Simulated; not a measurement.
# CHSi (doublet): correlated methods under varied settings at distance Si1–H3 = 2.368 Å

What do other methods and options give for CHSi (doublet) at this geometry, and how long do they take?

Program: an electronic-structure code, Gaussian basis. Level of theory: the settings change from run to run. These are calculated values, not measurements.

24 further runs of the same task are left out: 5 for a known fault of the program, 16 that didn't finish, 3 set aside as unsound or not needed.

### 1 The geometry

The geometry derives from a PBE0/def2-TZVP stationary point (not a proven minimum). One bond is set to the value named and the two fragments are kept rigid.

3 atoms, charge 0, spin multiplicity 2.

Atoms are counted from 1 here; the program's logs count them from 0.

Bond lengths: Si1–C2 1.726 Å.

### 2 HF/6-31G

in.yaml reads:

```yaml
crystal:
  periodic: [false, false, false]
  atoms:
    - {symbol: Si, position_ang: [0.000000, 0.000000, -0.213910]}
    - {symbol: C, position_ang: [0.000000, 0.000000, -1.940180]}
    - {symbol: H, position_ang: [0.000000, 0.000000, 2.154090]}
basis:
  gaussian: {orbitals: 6-31G, point_charges: [{charge: -1.00, position_ang: [4.504, -0.483, 0.520]}]}
magnetization: {spin_polarized: true, initial_magnetization: 1}
hamiltonian: {xc: hf}
output: {forces: true, orbitals: {seedname: orbitals}}
```

Started as:

```sh
dft run in.yaml --threads 1 --pin off --events-out ev --progress --plain --max-ram 2393MiB
```

Log (excerpt; [...] marks lines left out):

```text
Functional definition: HF
  name "HF"
  cite "Fock, Z. Phys. 61, 126 (1930) doi:10.1007/BF01340294"
  parent pbe
[...]
299 factors; integrals over basis functions are off by at most 1.2e-4 eV
[...]
mean field -8900.17618660 eV, -327.0754421014 hartree, gradient 7.6e-6 eV, S^2 2.278633; 11 other end points of the search recorded, 0 dependent functions left out
[...]
reference -8900.17618660 eV, -327.0754421014 hartree; 11, 10 occupied and 13, 14 virtual orbitals, 299 factors
Total energy: -8900.17618660 eV, -327.0754421014 hartree
Atom 0 at     0.000000     0.000000    -0.213910 Å, force     0.058832    -0.006309     2.824494 eV/Å
Atom 1 at     0.000000     0.000000    -1.940180 Å, force     0.064491    -0.006916    -2.983450 eV/Å
Atom 2 at     0.000000     0.000000     2.154090 Å, force     0.021302    -0.002284     0.196040 eV/Å
Dipole moment:     0.159863    -0.017143     0.071667 e Å
```

Run time: 0.66 s. Hardware: 1 thread of Arm Neoverse V1, shared host.

From the report: ⟨S²⟩ of the determinant 2.279 (pure doublet: 0.75). The determinant is far from a pure spin state, so its energy mixes those of several spin states (harmless only where they are near-degenerate, as at dissociation).

### 3 HF/6-31++G**

in.yaml reads:

```yaml
crystal:
  periodic: [false, false, false]
  atoms:
    - {symbol: Si, position_ang: [0.000000, 0.000000, -0.213910]}
    - {symbol: C, position_ang: [0.000000, 0.000000, -1.940180]}
    - {symbol: H, position_ang: [0.000000, 0.000000, 2.154090]}
basis:
  gaussian: {orbitals: "6-31++G**"}
magnetization: {spin_polarized: true, initial_magnetization: 1}
hamiltonian: {xc: hf}
output: {orbitals: {seedname: orbitals}}
```

Launched as before.

Log (excerpt; [...] marks lines left out):

```text
Functional definition: HF
  name "HF"
  cite "Fock, Z. Phys. 61, 126 (1930) doi:10.1007/BF01340294"
  parent pbe
[...]
413 factors; integrals over basis functions are off by at most 8.0e-4 eV
[...]
mean field -8900.93250771 eV, -327.1032363896 hartree, gradient 2.7e-5 eV, S^2 2.275201; 12 other end points of the search recorded, 0 dependent functions left out
reference -8900.93250771 eV, -327.1032363896 hartree; 11, 10 occupied and 37, 38 virtual orbitals, 413 factors
Total energy: -8900.93250771 eV, -327.1032363896 hartree
```

Run time: 1.7 s. Hardware: 1 thread of Arm Neoverse V1, shared host.

From the report: ⟨S²⟩ of the determinant 2.275 (pure doublet: 0.75). The determinant is far from a pure spin state, so its energy mixes those of several spin states (harmless only where they are near-degenerate, as at dissociation).

### 4 HF/def2-mTZVP

in.yaml, as its differences from that of step 3:

```diff
@@ -7,3 +7,3 @@
 basis:
-  gaussian: {orbitals: "6-31++G**"}
+  gaussian: {orbitals: def2-mTZVP}
 magnetization: {spin_polarized: true, initial_magnetization: 1}
```

Launched as before.

Log (excerpt; [...] marks lines left out):

```text
Functional definition: HF
  name "HF"
  cite "Fock, Z. Phys. 61, 126 (1930) doi:10.1007/BF01340294"
  parent pbe
[...]
391 factors; integrals over basis functions are off by at most 1.5e-3 eV
[...]
mean field -8901.61403751 eV, -327.1282821478 hartree, gradient 8.9e-6 eV, S^2 2.282075; 8 other end points of the search recorded, 0 dependent functions left out
reference -8901.61403751 eV, -327.1282821478 hartree; 11, 10 occupied and 33, 34 virtual orbitals, 391 factors
Total energy: -8901.61403751 eV, -327.1282821478 hartree
```

It took 1.3 s on 1 thread of Arm Neoverse V1, shared host.

From the report: ⟨S²⟩ of the determinant 2.282 (pure doublet: 0.75). The determinant is far from a pure spin state, so its energy mixes those of several spin states (harmless only where they are near-degenerate, as at dissociation).

### 5 CCSDT(Q)/B on ROHF/6-31G

in.yaml reads:

```yaml
crystal:
  periodic: [false, false, false]
  atoms:
    - {symbol: Si, position_ang: [0.000000, 0.000000, -0.213910]}
    - {symbol: C, position_ang: [0.000000, 0.000000, -1.940180]}
    - {symbol: H, position_ang: [0.000000, 0.000000, 2.154090]}
basis:
  gaussian: {orbitals: 6-31G}
magnetization: {spin_polarized: false, initial_magnetization: 1}
correlation: {method: ccsdt_q_b, electrons: all}
```

Same command.

Log (excerpt; [...] marks lines left out):

```text
Functional definition: HF
  name "HF"
  cite "Fock, Z. Phys. 61, 126 (1930) doi:10.1007/BF01340294"
  parent pbe
[...]
505 factors; integrals over basis functions are off by at most 5.6e-8 eV
[...]
mean field -8897.26812544 eV, -326.9685728251 hartree, gradient 1.5e-6 eV, S^2 0.750000; 13 other end points of the search recorded, 0 dependent functions left out
[...]
determinant -8897.26812544 eV, -326.9685728251 hartree, with singles and doubles -8901.12667555 eV, -327.1103719262 hartree
determinant -8897.26015885 eV, -326.9682800581 hartree, with singles and doubles -8903.04079718 eV, -327.1807145984 hartree
determinant -8896.72501272 eV, -326.9486138005 hartree, with singles and doubles -8902.47921180 eV, -327.1600767165 hartree
determinant -8896.06679835 eV, -326.9244248687 hartree, with singles and doubles -8902.69759012 eV, -327.1681019718 hartree
determinant -8893.57751425 eV, -326.8329453653 hartree, with singles and doubles -8898.32960097 eV, -327.0075813313 hartree
determinant -8897.26015885 eV, -326.9682800581 hartree, with singles and doubles -8903.08342015 eV, -327.1822809638 hartree
determinant -8896.06679835 eV, -326.9244248687 hartree, with singles and doubles -8902.73588196 eV, -327.1695091710 hartree
unrestricted determinant -8899.96467179 eV, -327.0676690754 hartree, S^2 2.2851
reference -8897.26015885 eV, -326.9682800581 hartree; 11, 10 occupied and 13, 14 virtual orbitals, 505 factors
second order -4.99547052 eV of doubles, -0.00926590 eV of singles
cycle   1  -5.82326274 eV  change   -1.4e-6 eV  update   9.3e-2
[...]
cycle  27  -6.30973069 eV  change    3.4e-8 eV  update   1.2e-6
perturbative correction -0.09492808 eV, -0.0034885425 hartree
WARN: these amplitudes may be one of several solutions (largest doubles amplitude 0.43, level shift 0.33 eV)
Total energy: -8903.66481761 eV, -327.2036469265 hartree
```

Run time: 22 s. Hardware: 1 thread of Arm Neoverse V1, shared host; peak memory 0.51 GiB.

From the report: correlation -6.4047 eV; T1 0.049; largest double amplitude 0.43. The report flags that the cluster equations may have other roots.

### 6 CCSD on UHF/aug-cc-pVDZ

in.yaml reads:

```yaml
crystal:
  periodic: [false, false, false]
  atoms:
    - {symbol: Si, position_ang: [0.000000, 0.000000, -0.213910]}
    - {symbol: C, position_ang: [0.000000, 0.000000, -1.940180]}
    - {symbol: H, position_ang: [0.000000, 0.000000, 2.154090]}
basis:
  gaussian: {orbitals: aug-cc-pVDZ}
magnetization: {spin_polarized: true, initial_magnetization: 1}
correlation: {method: ccsd, electrons: outside_noble_gas}
scf: {lower_state_search: full}
output: {forces: true}
```

Launched as before.

Log (excerpt; [...] marks lines left out):

```text
Functional definition: HF
  name "HF"
  cite "Fock, Z. Phys. 61, 126 (1930) doi:10.1007/BF01340294"
  parent pbe
[...]
603 factors; integrals over basis functions are off by at most 6.1e-4 eV
[...]
mean field -8901.48353354 eV, -327.1234862154 hartree, gradient 1.8e-6 eV, S^2 2.264582; 40 other end points of the search recorded, 0 dependent functions left out
determinant -8901.48353354 eV, -327.1234862154 hartree, with singles and doubles -8906.65927260 eV, -327.3136911175 hartree
determinant -8900.85991486 eV, -327.1005686516 hartree, with singles and doubles -8906.38441153 eV, -327.3035901596 hartree
determinant -8900.85897987 eV, -327.1005342915 hartree, with singles and doubles -8906.40164525 eV, -327.3042234871 hartree
determinant -8900.66402284 eV, -327.0933697528 hartree, with singles and doubles -8906.22670186 eV, -327.2977944362 hartree
[...]
6 core orbitals not correlated: weight in the atoms' cores, before any rotation towards them, 1.000 or more for the frozen orbitals, at most 0.000 for the correlated occupied ones
reference -8901.48353354 eV, -327.1234862154 hartree; 5, 4 occupied and 48, 49 virtual orbitals, 603 factors
second order -3.78659056 eV of doubles, -0.00000000 eV of singles
cycle   1  -5.24088777 eV  change   -6.4e-7 eV  update   4.3e-6
[...]
cycle   7  -5.24088164 eV  change    1.3e-6 eV  update   4.2e-7
WARN: the results are in doubt because among natural orbitals full CI differs from the method by -0.184 eV
[...]
Total energy: -8906.72441518 eV, -327.3160850631 hartree
Atom 0 at     0.000000     0.000000    -0.213910 Å, force    -0.000000    -0.000000     1.809909 eV/Å
Atom 1 at     0.000000     0.000000    -1.940180 Å, force     0.000000     0.000000    -1.022805 eV/Å
Atom 2 at     0.000000     0.000000     2.154090 Å, force    -0.000000     0.000000    -0.787105 eV/Å
Dipole moment:    -0.000000    -0.000000     0.320770 e Å
In doubt: among natural orbitals full CI differs from the method by -0.184 eV
```

It took 40 s on 1 thread of Arm Neoverse V1, shared host.

From the report: ⟨S²⟩ of the determinant 2.265 (pure doublet: 0.75); correlation -5.2409 eV; T1 0.101; largest double amplitude 0.06. The determinant is far from a pure spin state, so its energy mixes those of several spin states (harmless only where they are near-degenerate, as at dissociation). Mind the lines of doubt at the end of the log.

### 7 The runs in one table

 † marks a result that the program doubts.

```csv
level,correlated,functions,energy (eV),time
HF/6-31G (beside a point charge),,24,-8900.1762,0.66 s
HF/6-31++G**,,48,-8900.9325,1.7 s
HF/def2-mTZVP,,44,-8901.6140,1.3 s
CCSDT(Q)/B on ROHF/6-31G †,all,24,-8903.6648,22 s
CCSD on UHF/aug-cc-pVDZ †,outside noble gas,59,-8906.7244,40 s
```

### 8 Outcome

| quantity | value |
| --- | --- |
| runs | 5 |
| quickest | HF/6-31G (beside a point charge), 0.66 s |
| slowest | CCSD on UHF/aug-cc-pVDZ †, 40 s |

What this shows: Total energies in different bases, with other cores or another treatment of relativity can't be set against each other. CCSD on UHF/aug-cc-pVDZ † took 60 times as long as HF/6-31G (beside a point charge); the jobs differ in more than the method.
